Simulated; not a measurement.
# C₂H₅NS: a spread of methods and bases, part 2 of 2

Gaussian basis; the settings change from run to run. The steps go on from the part before.

### 7 r2SCANh/pcseg-2

Set apart from the defaults: charge +1, multiplicity 2, restricted open-shell orbitals, atoms shaken by 0.08 Å, a point charge of -1.00 e beside it, D3(BJ) dispersion, high accuracy.

in.yaml reads:

```yaml
crystal:
  periodic: [false, false, false]
  atoms:
    - {symbol: C, position_ang: [-0.077395, 1.518169, 0.230881]}
    - {symbol: N, position_ang: [0.554883, 0.195250, 0.746427]}
    - {symbol: C, position_ang: [0.136390, -0.723948, -0.125925]}
    - {symbol: S, position_ang: [0.764963, -2.424900, 0.413381]}
    - {symbol: H, position_ang: [-0.571047, 1.315756, -0.858344]}
    - {symbol: H, position_ang: [-0.757422, 1.897113, 0.992463]}
    - {symbol: H, position_ang: [0.628879, 2.091175, 0.164537]}
    - {symbol: H, position_ang: [-0.620384, -0.683048, -0.992437]}
    - {symbol: H, position_ang: [-0.018477, -3.138709, -0.731039]}
basis:
  gaussian: {orbitals: pcseg-2, point_charges: [{charge: -1.00, position_ang: [4.565, -0.230, -0.819]}]}
total_charge: 1
magnetization: {spin_polarized: false, initial_magnetization: 1}
hamiltonian: {xc: {name: r2SCANh}, dispersion: d3bj}
accuracy: high
output: {forces: true}
```

Command:

```console
$ dft run in.yaml --threads 2 --pin off --events-out ev --progress --plain --max-ram 4352MiB
```

The program printed, cut to the lines that bear on the results:

```text
Warning: the engine holds no damping parameters fitted to this dispersion correction and functional, so the run takes those fitted to r2scanh beside the three-body term, which d3bj leaves out (hamiltonian.dispersion, under Limitations)
Functional definition: r2SCANh
  name "r2SCANh"
  cite "Bursch, Neugebauer, Ehlert & Grimme, J. Chem. Phys. 156, 134105 (2022) doi:10.1063/5.0086040"
  cite "Furness, Kaplan, Ning, Perdew & Sun, J. Phys. Chem. Lett. 11, 8208 (2020) doi:10.1021/acs.jpclett.0c02405"
  cite "Furness, Kaplan, Ning, Perdew & Sun, J. Phys. Chem. Lett. 11, 9248 (2020) doi:10.1021/acs.jpclett.0c03077"
  parent r2scan
[...]
3574 factors; integrals over basis functions are off by at most 1.7e-8 eV
[...]
mean field -14470.42284418 eV, -531.7782311189 hartree, gradient 2.3e-8 eV, S^2 0.750000; 4 other end points of the search recorded, 0 dependent functions left out
[...]
reference -14470.42284767 eV, -531.7782312470 hartree; 20, 19 occupied and 174, 175 virtual orbitals, 3574 factors
Total energy: -14470.47121880 eV, -531.7800088531 hartree
Atom 0 at    -0.077395     1.518169     0.230881 Å, force    -7.253629    -8.062206    -0.911703 eV/Å
Atom 1 at     0.554883     0.195250     0.746427 Å, force    -2.886657    -0.370826    -3.892153 eV/Å
Atom 2 at     0.136390    -0.723948    -0.125925 Å, force     1.269150    -0.911353     2.722993 eV/Å
Atom 3 at     0.764963    -2.424900     0.413381 Å, force    -2.357299     1.018136    -3.509738 eV/Å
Atom 4 at    -0.571047     1.315756    -0.858344 Å, force     0.934271     0.904024     2.843757 eV/Å
Atom 5 at    -0.757422     1.897113     0.992463 Å, force    -0.224660    -0.241096    -0.099286 eV/Å
Atom 6 at     0.628879     2.091175     0.164537 Å, force     7.878691     6.537209    -0.908967 eV/Å
Atom 7 at    -0.620384    -0.683048    -0.992437 Å, force     1.471433     0.003247     1.274264 eV/Å
Atom 8 at    -0.018477    -3.138709    -0.731039 Å, force     1.720745     1.255108     2.393360 eV/Å
Dipole moment:    -0.136882    -0.319167    -0.498147 e Å
```

It took 56 s on 2 threads of Arm Neoverse V1, shared host; peak memory 1.3 GiB.

Largest force 10.883 eV/Å.

### 8 rPW86-PBE/def2-TZVPD

This run has charge -1, multiplicity 2, atoms shaken by 0.03 Å, rVV10 dispersion.

in.yaml reads:

```yaml
crystal:
  periodic: [false, false, false]
  atoms:
    - {symbol: C, position_ang: [-0.055773, 1.409341, 0.170578]}
    - {symbol: N, position_ang: [0.428823, 0.116945, 0.622854]}
    - {symbol: C, position_ang: [0.144380, -0.841980, -0.058254]}
    - {symbol: S, position_ang: [0.606564, -2.463492, 0.386590]}
    - {symbol: H, position_ang: [-0.723499, 1.417417, -0.699874]}
    - {symbol: H, position_ang: [-0.616172, 1.902793, 1.020208]}
    - {symbol: H, position_ang: [0.799552, 2.166482, 0.016487]}
    - {symbol: H, position_ang: [-0.506985, -0.790871, -0.988817]}
    - {symbol: H, position_ang: [0.067658, -3.108074, -0.549457]}
basis:
  gaussian: {orbitals: def2-TZVPD}
total_charge: -1
magnetization: {spin_polarized: true, initial_magnetization: 1}
hamiltonian: {xc: {name: rPW86-PBE}, dispersion: rvv10}
output: {forces: true}
```

Same command.

The program printed, cut to the lines that bear on the results:

```text
Functional definition: rPW86-PBE+rVV10
  name "rPW86-PBE+rVV10"
  cite "Murray, Lee & Langreth, J. Chem. Theory Comput. 5, 2754 (2009) doi:10.1021/ct900365q"
  cite "Perdew, Burke & Ernzerhof, Phys. Rev. Lett. 77, 3865 (1996) doi:10.1103/PhysRevLett.77.3865"
  cite "Vydrov & Van Voorhis, J. Chem. Phys. 133, 244103 (2010) doi:10.1063/1.3521275"
  cite "Sabatini, Gorni & de Gironcoli, Phys. Rev. B 87, 041108(R) (2013) doi:10.1103/PhysRevB.87.041108"
  parent "pbe"
[...]
1075 factors; their error is unknown
[...]
a density is far from that of the atoms, so the factors are made again for it
1424 factors; integrals over basis functions are off by at most 8.4e-4 eV
[...]
mean field -14494.63386451 eV, -532.6679697049 hartree, gradient 7.1e-6 eV, S^2 0.750350; 0 other end points of the search recorded, 0 dependent functions left out
[...]
reference -14494.63398061 eV, -532.6679739715 hartree; 21, 20 occupied and 181, 182 virtual orbitals, 1424 factors
Total energy: -14494.63398061 eV, -532.6679739715 hartree
Atom 0 at    -0.055773     1.409341     0.170578 Å, force     0.660774     1.885067     1.391954 eV/Å
Atom 1 at     0.428823     0.116945     0.622854 Å, force     1.053152     3.923165     1.912701 eV/Å
Atom 2 at     0.144380    -0.841980    -0.058254 Å, force    -1.989956    -2.995992    -3.372252 eV/Å
Atom 3 at     0.606564    -2.463492     0.386590 Å, force     1.802648     0.128630     2.770336 eV/Å
Atom 4 at    -0.723499     1.417417    -0.699874 Å, force     0.003990    -0.258407    -0.322454 eV/Å
Atom 5 at    -0.616172     1.902793     1.020208 Å, force     0.148342    -0.359773    -0.470532 eV/Å
Atom 6 at     0.799552     2.166482     0.016487 Å, force    -0.782127    -1.071817    -0.069890 eV/Å
Atom 7 at    -0.506985    -0.790871    -0.988817 Å, force     0.430021     0.040547     0.448929 eV/Å
Atom 8 at     0.067658    -3.108074    -0.549457 Å, force    -1.326843    -1.291420    -2.288793 eV/Å
Dipole moment:    -0.360591     1.105509    -0.491571 e Å
```

It took 2 min on 2 threads of Arm Neoverse V1, shared host; peak memory 0.78 GiB.

Largest force 4.930 eV/Å, ⟨S²⟩ 0.750.

### 9 MP2/def2-SVP

Set apart from the defaults: multiplicity 3, atoms shaken by 0.03 Å.

in.yaml reads:

```yaml
crystal:
  periodic: [false, false, false]
  atoms:
    - {symbol: C, position_ang: [-0.014324, 1.452076, 0.172437]}
    - {symbol: N, position_ang: [0.435416, 0.234463, 0.622836]}
    - {symbol: C, position_ang: [0.162938, -0.841007, -0.020825]}
    - {symbol: S, position_ang: [0.661917, -2.406609, 0.479023]}
    - {symbol: H, position_ang: [-0.674953, 1.380199, -0.744986]}
    - {symbol: H, position_ang: [-0.663584, 1.899027, 1.000689]}
    - {symbol: H, position_ang: [0.787160, 2.088925, -0.016527]}
    - {symbol: H, position_ang: [-0.513212, -0.756517, -0.995114]}
    - {symbol: H, position_ang: [0.038118, -3.084726, -0.582245]}
basis:
  gaussian: {orbitals: def2-SVP}
magnetization: {spin_polarized: true, initial_magnetization: 2}
hamiltonian: {xc: {name: HF}}
correlation: {method: mp2}
output: {forces: true}
```

Same command.

The program printed, cut to the lines that bear on the results:

```text
Functional definition: HF
  name "HF"
  cite "Fock, Z. Phys. 61, 126 (1930) doi:10.1007/BF01340294"
  parent pbe
[...]
857 factors; integrals over basis functions are off by at most 1.1e-3 eV
[...]
mean field -14428.28379767 eV, -530.2296497224 hartree, gradient 8.8e-6 eV, S^2 2.028561; 4 other end points of the search recorded, 0 dependent functions left out
8 core orbitals not correlated: weight in the atoms' cores, before any rotation towards them, 1.000 or more for the frozen orbitals, at most 0.000 for the correlated occupied ones
reference -14428.28379767 eV, -530.2296497224 hartree; 13, 11 occupied and 64, 66 virtual orbitals, 857 factors
second order -14.22935351 eV of doubles, -0.00000000 eV of singles
[...]
Total energy: -14442.51315118 eV, -530.7525688188 hartree
Atom 0 at    -0.014324     1.452076     0.172437 Å, force    -3.767222    -0.485134     0.142296 eV/Å
Atom 1 at     0.435416     0.234463     0.622836 Å, force     3.393462     5.567895     6.003424 eV/Å
Atom 2 at     0.162938    -0.841007    -0.020825 Å, force    -3.975964    -7.055650    -7.542329 eV/Å
Atom 3 at     0.661917    -2.406609     0.479023 Å, force    -0.681554    -0.063954    -0.936792 eV/Å
Atom 4 at    -0.674953     1.380199    -0.744986 Å, force     0.475773     0.147039     0.457591 eV/Å
Atom 5 at    -0.663584     1.899027     1.000689 Å, force     0.707029    -0.061155    -0.814681 eV/Å
Atom 6 at     0.787160     2.088925    -0.016527 Å, force     1.817982     1.769734    -0.355168 eV/Å
Atom 7 at    -0.513212    -0.756517    -0.995114 Å, force     1.314713    -0.586072     1.837301 eV/Å
Atom 8 at     0.038118    -3.084726    -0.582245 Å, force     0.715781     0.767296     1.208356 eV/Å
Dipole moment:    -0.190295    -0.096658    -0.282710 e Å
```

Run time: 4 s. Hardware: 2 threads of Arm Neoverse V1, shared host; peak memory 0.41 GiB.

Largest force 11.067 eV/Å, dipole 1.70 D, ⟨S²⟩ 2.029.

### 10 revPBE/aug-pcseg-2

Options: density fitting with def2-universal-jkfit, a grid of angular degree 11, finite nuclei, D4 dispersion.

in.yaml reads:

```yaml
crystal:
  periodic: [false, false, false]
  atoms:
    - {symbol: C, position_ang: [-0.059185, 1.460333, 0.196119]}
    - {symbol: N, position_ang: [0.415399, 0.174874, 0.632766]}
    - {symbol: C, position_ang: [0.096250, -0.832291, -0.043687]}
    - {symbol: S, position_ang: [0.641127, -2.429935, 0.432607]}
    - {symbol: H, position_ang: [-0.672164, 1.417123, -0.716073]}
    - {symbol: H, position_ang: [-0.648895, 1.917841, 0.995157]}
    - {symbol: H, position_ang: [0.795259, 2.118152, 0.015200]}
    - {symbol: H, position_ang: [-0.523672, -0.794985, -0.949792]}
    - {symbol: H, position_ang: [0.044381, -3.077512, -0.579397]}
basis:
  gaussian: {orbitals: aug-pcseg-2, fitting: {mean_field: def2-universal-jkfit}, final_grid: {core_spheres: 5, valence_spheres: 4, degree: 11}, nuclear_model: gaussian}
hamiltonian: {xc: {name: revPBE}, dispersion: d4}
```

Launched as before.

The program printed:

```text
Functional definition: revPBE
  name "revPBE"
  cite "Zhang & Yang, Phys. Rev. Lett. 80, 890 (1998) doi:10.1103/PhysRevLett.80.890"
  cite "Perdew, Burke & Ernzerhof, Phys. Rev. Lett. 77, 3865 (1996) doi:10.1103/PhysRevLett.77.3865"
  parameter kappa = 1.245
  parameter beta = 0.06672455060314922
  exchange = pbe_x(kappa = kappa, mu = beta*pi^2/3)
  correlation = pbe_c(beta = beta)
445 factors; integrals over basis functions are off by at most 1.2e0 eV
mean field evaluation 1: about -14461.6287 eV, gradient 8.5e1 eV
mean field evaluation 2: about -14223.3855 eV, gradient 2.5e2 eV
mean field evaluation 4: about -14473.3877 eV, gradient 5.2e1 eV
mean field evaluation 8: about -14479.3393 eV, gradient 2.4e-1 eV
mean field evaluation 16: about -14479.3818 eV, gradient 3.9e-3 eV
mean field -14479.38181420 eV, -532.1074671945 hartree, gradient 3.8e-5 eV, S^2 0.000000; 0 other end points of the search recorded, 0 dependent functions left out
reference -14479.38191578 eV, -532.1074709275 hartree; 20, 20 occupied and 283, 283 virtual orbitals, 445 factors
Total energy: -14479.93209246 eV, -532.1276895474 hartree
```

Wall time 2.3 s (2 threads of Arm Neoverse V1, shared host); peak memory 0.41 GiB.

### 11 The runs in one table

```csv
level,charge,multiplicity,geometry,functions,energy (eV),time
wB97/cc-pVTZ,0,1,relaxed,194,-14481.032,65 s
MP2/6-31G,1,2,shaken,50,-14434.983,1.1 s
wB97X/STO-3G,0,1,relaxed,29,-14313.891,1.8 s
PBE/def2-mTZVPP,0,1,relaxed,114,-14472.468,1.4 s
rPW86-PBE/cc-pVTZ,0,1,shaken,194,-14488.368,6 s
r2SCANh/pcseg-2,1,2,"shaken, point charge",194,-14470.471,56 s
rPW86-PBE/def2-TZVPD,-1,2,shaken,202,-14494.634,2 min
MP2/def2-SVP,0,3,shaken,85,-14442.513,4 s
revPBE/aug-pcseg-2,0,1,relaxed,303,-14479.932,2.3 s
```

### 12 What came out

The summary covers parts 1 to 2.

| quantity | value |
| --- | --- |
| runs | 9 |
| quickest | MP2/6-31G, 1.1 s |
| slowest | rPW86-PBE/def2-TZVPD, 2 min |
| spread of total energies, same state and geometry | 167.1 eV |
| dipole, same state and geometry | 2.36 to 2.56 D |

**Reading.** Run time spans a factor of 107, from MP2/6-31G to rPW86-PBE/def2-TZVPD. The jobs differ in tasks and options as well as level. Total energies at one charge and spin differ by 167 eV between levels, so only differences within one level mean anything. At the PBE0-D4/def2-TZVP geometry and in the same state, runs without warnings or point charges leave forces up to 3.59 eV/Å (wB97X/STO-3G).
